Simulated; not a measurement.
# AlBH₃ (doublet): one geometry, many settings at a displaced geometry (v2)

Aim: run AlBH₃ (doublet) at one geometry under a spread of methods and options, and see what each costs and gives.

The runs use an electronic-structure code, Gaussian basis; the settings change from run to run.

28 further runs of the same task are left out: 6 for a known fault of the program, 7 that didn't finish, 15 set aside as unsound or not needed.

## (1) What is computed

The geometry is a PBE0/def2-TZVP stationary point (not a proven minimum) with its atoms shifted at random (size 0.100 Å).

5 atoms, charge 0, spin multiplicity 2.

Atoms are counted from 1 here; the program's logs count them from 0.

Bond lengths: B1–Al2 1.990 Å, B1–H3 1.181 Å, B1–H4 1.277 Å, Al2–H5 1.684 Å. Angles: Al2–B1–H3 119.1°, Al2–B1–H4 118.5°, H3–B1–H4 121.5°, B1–Al2–H5 172.3°.

## (2) MP2 on UHF/def2-mTZVP

in.yaml reads:

```yaml
crystal:
  periodic: [false, false, false]
  atoms:
    - {symbol: B, position_ang: [0.113968, -0.000552, 1.371787]}
    - {symbol: Al, position_ang: [-0.050906, 0.007822, -0.611242]}
    - {symbol: H, position_ang: [0.025714, 1.019373, 1.960614]}
    - {symbol: H, position_ang: [0.108823, -1.123846, 1.978828]}
    - {symbol: H, position_ang: [0.005764, -0.099004, -2.290677]}
basis:
  gaussian: {orbitals: def2-mTZVP}
magnetization: {spin_polarized: true, initial_magnetization: 1}
correlation: {method: mp2, electrons: outside_noble_gas}
scf: {lower_state_search: off}
output: {forces: true}
```

On the command line:

```console
$ dft run in.yaml --threads 1 --pin off --events-out ev --progress --plain --max-ram 2393MiB
```

What it wrote:

```text
Functional definition: HF
  name "HF"
  cite "Fock, Z. Phys. 61, 126 (1930) doi:10.1007/BF01340294"
  parent pbe
  exchange = exact_x
  correlation = 0
these checks for a lower state are left out or cut short: starts, cluster_reference, orbital_swaps, neighbouring_geometries, increment
476 factors; integrals over basis functions are off by at most 1.1e-3 eV
mean field evaluation 1: about -7298.1092 eV, gradient 1.2e1 eV
mean field evaluation 2: about -7298.1132 eV, gradient 1.2e1 eV
mean field evaluation 4: about -7299.5204 eV, gradient 1.4e0 eV
mean field evaluation 8: about -7299.6204 eV, gradient 1.0e-1 eV
mean field -7299.62107860 eV, -268.2561267778 hartree, gradient 2.1e-6 eV, S^2 0.762946; 0 other end points of the search recorded, 0 dependent functions left out
6 core orbitals not correlated: weight in the atoms' cores, before any rotation towards them, 1.000 or more for the frozen orbitals, at most 0.000 for the correlated occupied ones
reference -7299.62107860 eV, -268.2561267778 hartree; 5, 4 occupied and 39, 40 virtual orbitals, 476 factors
second order -3.23189620 eV of doubles, -0.00000000 eV of singles
the calculation of the forces begins
mean field evaluation 16: about -7299.6211 eV, gradient 2.1e-6 eV
Total energy: -7302.85297480 eV, -268.3748967725 hartree
Atom 0 at     0.113968    -0.000552     1.371787 Å, force    -0.200433    -1.497064     0.743537 eV/Å
Atom 1 at    -0.050906     0.007822    -0.611242 Å, force     0.099941    -0.236629    -1.239417 eV/Å
Atom 2 at     0.025714     1.019373     1.960614 Å, force     0.079630     0.099420     0.171597 eV/Å
Atom 3 at     0.108823    -1.123846     1.978828 Å, force     0.069746     1.505111    -0.815434 eV/Å
Atom 4 at     0.005764    -0.099004    -2.290677 Å, force    -0.048884     0.129160     1.139717 eV/Å
Dipole moment:    -0.053419     0.050617    -0.504798 e Å
Checks for a lower state left out: starts, cluster_reference, orbital_swaps, neighbouring_geometries, increment
```

Run time: 1.2 s. Hardware: 1 thread of Arm Neoverse N1, shared host.

From the report: ⟨S²⟩ of the determinant 0.763 (pure doublet: 0.75).

## (3) CASSCF(9,6)/cc-pVDZ

in.yaml: that of step 2 with these lines changed.

```diff
@@ -9,6 +9,5 @@
 basis:
-  gaussian: {orbitals: def2-mTZVP}
-magnetization: {spin_polarized: true, initial_magnetization: 1}
-correlation: {method: mp2, electrons: outside_noble_gas}
-scf: {lower_state_search: off}
+  gaussian: {orbitals: cc-pVDZ}
+magnetization: {spin_polarized: false, initial_magnetization: 1}
+correlation: {active_space: {window: {electrons: 9, orbitals: 6}}}
 output: {forces: true}
```

Launched as before.

What it wrote:

```text
Functional definition: HF
  name "HF"
  cite "Fock, Z. Phys. 61, 126 (1930) doi:10.1007/BF01340294"
  parent pbe
  exchange = exact_x
  correlation = 0
441 factors; integrals over basis functions are off by at most 9.9e-4 eV
mean field evaluation 1: about -7298.2705 eV, gradient 1.4e1 eV
mean field evaluation 2: about -7298.3024 eV, gradient 1.4e1 eV
mean field evaluation 4: about -7299.4788 eV, gradient 1.7e0 eV
mean field evaluation 8: about -7299.5188 eV, gradient 3.6e-1 eV
mean field evaluation 16: about -7299.5237 eV, gradient 2.7e-6 eV
mean field -7299.52373967 eV, -268.2525496381 hartree, gradient 2.7e-6 eV, S^2 0.750000; 0 other end points of the search recorded, 0 dependent functions left out
reference -7299.52373967 eV, -268.2525496381 hartree; 11, 10 occupied and 36, 37 virtual orbitals, 441 factors
state -7299.97612068 eV, -268.2691743336 hartree
the calculation of the forces begins
Total energy: -7299.97612068 eV, -268.2691743336 hartree
Atom 0 at     0.113968    -0.000552     1.371787 Å, force    -0.143358    -1.653188     0.907113 eV/Å
Atom 1 at    -0.050906     0.007822    -0.611242 Å, force    -0.029158    -0.223881    -1.417588 eV/Å
Atom 2 at     0.025714     1.019373     1.960614 Å, force     0.078761     0.356758     0.395127 eV/Å
Atom 3 at     0.108823    -1.123846     1.978828 Å, force     0.082942     1.406276    -0.693057 eV/Å
Atom 4 at     0.005764    -0.099004    -2.290677 Å, force     0.010813     0.114035     0.808405 eV/Å
Dipole moment:    -0.006803     0.056044    -0.433074 e Å
```

Run time: 2.8 s. Hardware: 1 thread of Arm Neoverse N1, shared host.

From the report: 90 determinants; active occupations 2.00, 2.00, 2.00, 1.97, 1.00, 0.03.

## (4) HF/def2-mTZVP

in.yaml: that of step 3 with these lines changed.

```diff
@@ -9,5 +9,5 @@
 basis:
-  gaussian: {orbitals: cc-pVDZ}
+  gaussian: {orbitals: def2-mTZVP}
 magnetization: {spin_polarized: false, initial_magnetization: 1}
-correlation: {active_space: {window: {electrons: 9, orbitals: 6}}}
-output: {forces: true}
+hamiltonian: {xc: hf}
+output: {orbitals: {seedname: orbitals}}
```

Same command.

What it wrote:

```text
Functional definition: HF
  name "HF"
  cite "Fock, Z. Phys. 61, 126 (1930) doi:10.1007/BF01340294"
  parent pbe
  exchange = exact_x
  correlation = 0
476 factors; integrals over basis functions are off by at most 1.1e-3 eV
mean field evaluation 1: about -7298.1481 eV, gradient 1.6e1 eV
mean field evaluation 2: about -7298.1518 eV, gradient 1.6e1 eV
mean field evaluation 4: about -7299.5184 eV, gradient 1.8e0 eV
mean field evaluation 8: about -7299.5648 eV, gradient 2.2e-1 eV
mean field evaluation 16: about -7297.6719 eV, gradient 8.9e0 eV
mean field evaluation 32: about -7299.5617 eV, gradient 3.7e-1 eV
mean field -7299.56656649 eV, -268.2541234946 hartree, gradient 3.2e-5 eV, S^2 0.750000; 0 other end points of the search recorded, 0 dependent functions left out
reference -7299.56656649 eV, -268.2541234946 hartree; 11, 10 occupied and 39, 40 virtual orbitals, 476 factors
Total energy: -7299.56656649 eV, -268.2541234946 hartree
```

Wall time 0.72 s (1 thread of Arm Neoverse N1, shared host).

## (5) CASSCF(5,5)/STO-3G

in.yaml: that of step 4 with these lines changed.

```diff
@@ -9,5 +9,5 @@
 basis:
-  gaussian: {orbitals: def2-mTZVP}
+  gaussian: {orbitals: STO-3G}
 magnetization: {spin_polarized: false, initial_magnetization: 1}
-hamiltonian: {xc: hf}
-output: {orbitals: {seedname: orbitals}}
+correlation: {active_space: {window: {electrons: 5, orbitals: 5}}}
+scf: {lower_state_search: full}
```

Same command.

What it wrote:

```text
Functional definition: HF
  name "HF"
  cite "Fock, Z. Phys. 61, 126 (1930) doi:10.1007/BF01340294"
  parent pbe
  exchange = exact_x
  correlation = 0
194 factors; integrals over basis functions are off by at most 1.3e-4 eV
mean field evaluation 1: about -7209.3213 eV, gradient 1.6e1 eV
mean field evaluation 2: about -7209.3266 eV, gradient 1.6e1 eV
mean field evaluation 4: about -7210.4800 eV, gradient 1.8e0 eV
mean field evaluation 8: about -7210.4939 eV, gradient 1.9e-4 eV
mean field evaluation 16: about -7119.0542 eV, gradient 9.8e1 eV
mean field evaluation 32: about -7125.8674 eV, gradient 7.5e1 eV
mean field evaluation 64: about -7210.4915 eV, gradient 4.9e-1 eV
mean field evaluation 96: about -7210.4939 eV, gradient 1.0e-4 eV
mean field -7210.49391145 eV, -264.9807637973 hartree, gradient 2.1e-6 eV, S^2 0.750000; 6 other end points of the search recorded, 0 dependent functions left out
reference -7210.49391145 eV, -264.9807637973 hartree; 11, 10 occupied and 6, 7 virtual orbitals, 194 factors
state -7211.58436883 eV, -265.0208373671 hartree
2 active orbitals were swapped for others, from the solution at -7211.45568185 eV, -265.0161082078 hartree to that at -7211.58436883 eV, -265.0208373671 hartree; typed "places" are swapped only where nearly empty or full, and so, without "given_window_search", are "orbital_numbers", "shells" and a window whose orbitals a file names under [Active]
Total energy: -7211.58436883 eV, -265.0208373671 hartree
```

Run time: 0.72 s. Hardware: 1 thread of Arm Neoverse N1, shared host.

From the report: 100 determinants; active occupations 1.97, 1.96, 1.00, 0.04, 0.03.

## (6) BCCD(T) on ROHF/cc-pVDZ

in.yaml: that of step 5 with these lines changed.

```diff
@@ -9,5 +9,5 @@
 basis:
-  gaussian: {orbitals: STO-3G}
+  gaussian: {orbitals: cc-pVDZ}
 magnetization: {spin_polarized: false, initial_magnetization: 1}
-correlation: {active_space: {window: {electrons: 5, orbitals: 5}}}
-scf: {lower_state_search: full}
+correlation: {method: bccd_t, electrons: outside_noble_gas, diis_vectors: 2}
+output: {forces: true}
```

Same command.

What it wrote:

```text
Functional definition: HF
  name "HF"
  cite "Fock, Z. Phys. 61, 126 (1930) doi:10.1007/BF01340294"
  parent pbe
  exchange = exact_x
  correlation = 0
441 factors; integrals over basis functions are off by at most 9.9e-4 eV
mean field evaluation 1: about -7298.2705 eV, gradient 1.4e1 eV
mean field evaluation 2: about -7298.3024 eV, gradient 1.4e1 eV
mean field evaluation 4: about -7299.4788 eV, gradient 1.7e0 eV
mean field evaluation 8: about -7299.5188 eV, gradient 3.6e-1 eV
mean field evaluation 16: about -7299.5237 eV, gradient 2.7e-6 eV
mean field evaluation 32: about -7298.1827 eV, gradient 3.6e-1 eV
mean field evaluation 64: about -7298.1748 eV, gradient 3.3e-1 eV
mean field evaluation 96: about -7296.6940 eV, gradient 6.9e0 eV
mean field -7299.52373967 eV, -268.2525496381 hartree, gradient 2.7e-6 eV, S^2 0.750000; 1 other end points of the search recorded, 0 dependent functions left out
mean field evaluation 128: about -7299.5865 eV, gradient 2.5e-1 eV
determinant -7299.52373967 eV, -268.2525496381 hartree, with singles and doubles -7304.38457256 eV, -268.4311819519 hartree
determinant -7298.17595445 eV, -268.2030194449 hartree, with singles and doubles -7302.86367336 eV, -268.3752899371 hartree
6 core orbitals not correlated: weight in the atoms' cores, before any rotation towards them, 1.000 or more for the frozen orbitals, at most 0.000 for the correlated occupied ones
reference -7299.52373967 eV, -268.2525496381 hartree; 5, 4 occupied and 36, 37 virtual orbitals, 441 factors
second order -3.89533639 eV of doubles, -0.03518206 eV of singles
cycle   1  -4.85774001 eV  change    3.1e-3 eV  update   4.7e-3
cycle   2  -4.85647775 eV  change    1.3e-3 eV  update   2.1e-3
cycle   3  -4.85575075 eV  change    7.3e-4 eV  update   1.4e-3
cycle   4  -4.85566989 eV  change    8.1e-5 eV  update   7.4e-4
cycle   5  -4.85580315 eV  change   -1.3e-4 eV  update   3.1e-4
cycle   6  -4.85587394 eV  change   -7.1e-5 eV  update   1.4e-4
cycle   7  -4.85589989 eV  change   -2.6e-5 eV  update   6.5e-5
cycle   8  -4.85591683 eV  change   -1.7e-5 eV  update   4.3e-5
cycle   9  -4.85592378 eV  change   -6.9e-6 eV  update   2.8e-5
cycle  10  -4.85592275 eV  change    1.0e-6 eV  update   1.9e-5
cycle  11  -4.85592052 eV  change    2.2e-6 eV  update   1.2e-5
cycle  12  -4.85592019 eV  change    3.3e-7 eV  update   5.8e-6
cycle  13  -4.85591993 eV  change    2.6e-7 eV  update   3.8e-6
cycle  14  -4.85591994 eV  change   -1.2e-8 eV  update   2.5e-6
cycle  15  -4.85591978 eV  change    1.6e-7 eV  update   1.7e-6
cycle  16  -4.85591989 eV  change   -1.1e-7 eV  update   1.2e-6
cycle  17  -4.85591985 eV  change    4.4e-8 eV  update   7.0e-7
perturbative correction -0.15016909 eV, -0.0055186122 hartree
the calculation of the forces begins
Total energy: -7304.52982861 eV, -268.4365200133 hartree
Atom 0 at     0.113968    -0.000552     1.371787 Å, force    -0.085927    -1.640594     0.740283 eV/Å
Atom 1 at    -0.050906     0.007822    -0.611242 Å, force     0.000002    -0.218778    -1.580478 eV/Å
Atom 2 at     0.025714     1.019373     1.960614 Å, force     0.034318     0.634425     0.461008 eV/Å
Atom 3 at     0.108823    -1.123846     1.978828 Å, force     0.066432     1.109107    -0.621359 eV/Å
Atom 4 at     0.005764    -0.099004    -2.290677 Å, force    -0.014825     0.115841     1.000546 eV/Å
Dipole moment:    -0.024982     0.047005    -0.425696 e Å
```

Run time: 9.5 s. Hardware: 1 thread of Arm Neoverse N1, shared host.

From the report: correlation -5.0061 eV; largest double amplitude 0.06.

[end of part 1 of 2]
